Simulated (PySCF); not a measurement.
# CS (carbon monosulfide): wB97X-V/STO-6G

Aim: the vertical singlet–triplet gap of CS (carbon monosulfide) at wB97X-V/STO-6G, from 2 runs. 

The results are computed with PySCF 2.14.0.

**What was measured.**

NIST CCCBDB quotes, for the gas: dipole moment 1.98 D.

The runs below try to reproduce these values; the comparison stands at the end.

## (1) Starting point

The species is CS (2 atoms), typed as a singlet with charge 0. SMILES: `[C-]#[S+]`. Geometry: the measured bond length.

Bond lengths: C1–S2 1.535 Å.

## (2) A single-point energy at wB97X-V/STO-6G

input.py

```python
from pyscf import gto, dft

mol = gto.Mole()
mol.atom = '''
C      0.000000     0.000000     0.000000
S      0.000000     0.000000     2.900618
'''
mol.spin = 0
mol.max_memory = 1860
mol.unit = 'bohr'
mol.charge = 0
mol.basis = 'sto-6g'
mol.verbose = 4
mol.build()

mf = dft.RKS(mol)
mf.xc = 'wb97x-v'
mf.grids.level = 5
mf.nlcgrids.level = 1
mf.conv_tol = 1e-10
mf.kernel()
if not mf.converged:
    mf = mf.newton().run(mf.mo_coeff, mf.mo_occ)

e_final = mf.e_tot
print(f'total energy: {e_final:.8f} hartree')
```

Launch:

```console
$ OMP_NUM_THREADS=1 python input.py
```

The program printed:

```text
PySCF version 2.14.0

[INPUT] num. atoms = 2
[INPUT] num. electrons = 22
[INPUT] charge = 0
[INPUT] spin (= nelec alpha-beta = 2S) = 0
[INPUT] symmetry False subgroup None
[INPUT] Mole.unit = bohr
[INPUT] Symbol           X                Y                Z      unit          X                Y                Z       unit  Magmom
[INPUT]  1 C      0.000000000000   0.000000000000   0.000000000000 AA    0.000000000000   0.000000000000   0.000000000000 Bohr   0.0
[INPUT]  2 S      0.000000000000   0.000000000000   1.534940943184 AA    0.000000000000   0.000000000000   2.900618000000 Bohr   0.0

nuclear repulsion = 33.0963953198939
number of shells = 8
number of NR pGTOs = 84
number of NR cGTOs = 14
basis = sto-6g
ecp = {}

******** <class 'pyscf.dft.rks.RKS'> ********
method = RKS
initial guess = minao
damping factor = 0
level_shift factor = 0
DIIS = <class 'pyscf.scf.diis.CDIIS'>
diis_start_cycle = 1
diis_space = 8
diis_damp = 0
SCF conv_tol = 1e-10
SCF conv_tol_grad = None
SCF max_cycles = 50
direct_scf = True
direct_scf_tol = 1e-13
XC library pyscf.dft.libxc version 7.0.0
    S. Lehtola, C. Steigemann, M. J.T. Oliveira, and M. A.L. Marques.,  SoftwareX 7, 1–5 (2018)
XC functionals = wb97x-v
    N. Mardirossian and M. Head-Gordon.,  Phys. Chem. Chem. Phys. 16, 9904-9924 (2014)
radial grids:
    Treutler-Ahlrichs [JCP 102, 346 (1995); DOI:10.1063/1.469408] (M4) radial grids

becke partition: Becke, JCP 88, 2547 (1988); DOI:10.1063/1.454033
pruning grids: <function nwchem_prune>
grids dens level: 5
symmetrized grids: False
atomic radii adjust function: <function treutler_atomic_radii_adjust>
** Following is NLC and NLC Grids **
NLC functional = wb97x-v
radial grids:
    Treutler-Ahlrichs [JCP 102, 346 (1995); DOI:10.1063/1.469408] (M4) radial grids

becke partition: Becke, JCP 88, 2547 (1988); DOI:10.1063/1.454033
pruning grids: <function nwchem_prune>
grids dens level: 1
symmetrized grids: False
atomic radii adjust function: <function treutler_atomic_radii_adjust>
small_rho_cutoff = 0
Set gradient conv threshold to 1e-05
Initial guess from minao.
tot grids = 86032
tot grids = 11496
init E= -434.515524818586
  HOMO = -0.244332629615759  LUMO = 0.0242315598038884  gap/eV = 7.30800
cycle= 1 E= -434.614286201128  delta_E= -0.0988  |g|= 0.257  |ddm|= 2.17
  HOMO = -0.328489165230662  LUMO = 0.130448607995321  gap/eV = 12.48833
cycle= 2 E= -434.584672341738  delta_E= 0.0296  |g|= 0.413  |ddm|= 0.771
  HOMO = -0.287663653911368  LUMO = 0.162685817678367  gap/eV = 12.25463
cycle= 3 E= -434.636058058911  delta_E= -0.0514  |g|= 0.00477  |ddm|= 0.462
  HOMO = -0.28796411178846  LUMO = 0.164855107460793  gap/eV = 12.32184
cycle= 4 E= -434.636069358023  delta_E= -1.13e-05  |g|= 0.00107  |ddm|= 0.0149
  HOMO = -0.288118170658749  LUMO = 0.164777501009541  gap/eV = 12.32392
cycle= 5 E= -434.636069770137  delta_E= -4.12e-07  |g|= 8.24e-05  |ddm|= 0.00214
  HOMO = -0.288110700628788  LUMO = 0.164792203023064  gap/eV = 12.32412
cycle= 6 E= -434.636069772803  delta_E= -2.67e-09  |g|= 1.47e-05  |ddm|= 0.000167
  HOMO = -0.28810942135588  LUMO = 0.164791449690727  gap/eV = 12.32406
cycle= 7 E= -434.636069772937  delta_E= -1.34e-10  |g|= 2.65e-06  |ddm|= 5.05e-05
  HOMO = -0.288109046768373  LUMO = 0.164792008259982  gap/eV = 12.32407
cycle= 8 E= -434.636069772938  delta_E= -1.71e-12  |g|= 2.59e-08  |ddm|= 4.82e-06
  HOMO = -0.288109037132533  LUMO = 0.164792014820069  gap/eV = 12.32407
Extra cycle  E= -434.636069772939  delta_E= -4.55e-13  |g|= 3.66e-08  |ddm|= 7.18e-08
converged SCF energy = -434.636069772939
total energy: -434.63606977 hartree
```

It took 6.3 s on 1 thread of Arm Neoverse V1, shared host; peak memory 0.16 GiB.

## (3) The triplet

calc.py

```python
from pyscf import gto, dft

molecule = gto.M(
    atom='''
C      0.000000     0.000000     0.000000
S      0.000000     0.000000     1.534941
''',
    charge=0,
    verbose=4,
    spin=2,
    basis='sto-6g',
    max_memory=1860,
)

mf = dft.UKS(molecule)
mf.xc = 'wb97x-v'
mf.conv_tol = 1e-10
mf.grids.level = 5
mf.nlcgrids.level = 1
mf.kernel()
if not mf.converged:
    mf = mf.newton().run(mf.mo_coeff, mf.mo_occ)

energy = mf.e_tot
print('E(%s) = %.9f' % ('WB97X-V', energy))
```

Launch:

```console
$ OMP_NUM_THREADS=1 python calc.py
```

The program printed:

```text
PySCF version 2.14.0

[INPUT] num. atoms = 2
[INPUT] num. electrons = 22
[INPUT] charge = 0
[INPUT] spin (= nelec alpha-beta = 2S) = 2
[INPUT] symmetry False subgroup None
[INPUT] Mole.unit = angstrom
[INPUT] Symbol           X                Y                Z      unit          X                Y                Z       unit  Magmom
[INPUT]  1 C      0.000000000000   0.000000000000   0.000000000000 AA    0.000000000000   0.000000000000   0.000000000000 Bohr   0.0
[INPUT]  2 S      0.000000000000   0.000000000000   1.534941000000 AA    0.000000000000   0.000000000000   2.900618107366 Bohr   0.0

nuclear repulsion = 33.0963940948349
number of shells = 8
number of NR pGTOs = 84
number of NR cGTOs = 14
basis = sto-6g
ecp = {}

[... 43 lines left out ...]
[... the frontier-level lines of each cycle are left out ...]
[... 3 lines left out ...]
[... 50 lines left out ...]
converged SCF energy = -434.502413283743  <S^2> = 2.0426609  2S+1 = 3.028307
E(WB97X-V) = -434.502413284
```

Run time: 9.3 s. Hardware: 1 thread of Arm Neoverse V1, shared host; peak memory 0.17 GiB.

## (4) Outcome

Level: wB97X-V/STO-6G.

| quantity | value |
| --- | --- |
| singlet: total energy | -434.63607 Eh |
| singlet: dipole moment | 1.40 D |
| singlet: HOMO energy | -7.84 eV |
| singlet: LUMO energy | 4.48 eV |
| singlet: HOMO–LUMO gap | 12.32 eV |
| triplet: total energy | -434.50241 Eh |
| triplet: dipole moment | 0.11 D |
| triplet: HOMO energy (highest over α and β) | -3.82 eV |
| triplet: LUMO energy (lowest over α and β) | 0.93 eV |
| triplet: ⟨S²⟩ | 2.043 |
| vertical energy of the triplet above the singlet | 3.637 eV |

What this shows: At this shape the triplet lies 3.64 eV (351 kJ/mol) above the singlet. At wB97X-V/STO-6G: The measured dipole moment is 1.98 D (NIST CCCBDB); the computed value is 0.58 D (29 %) too low.
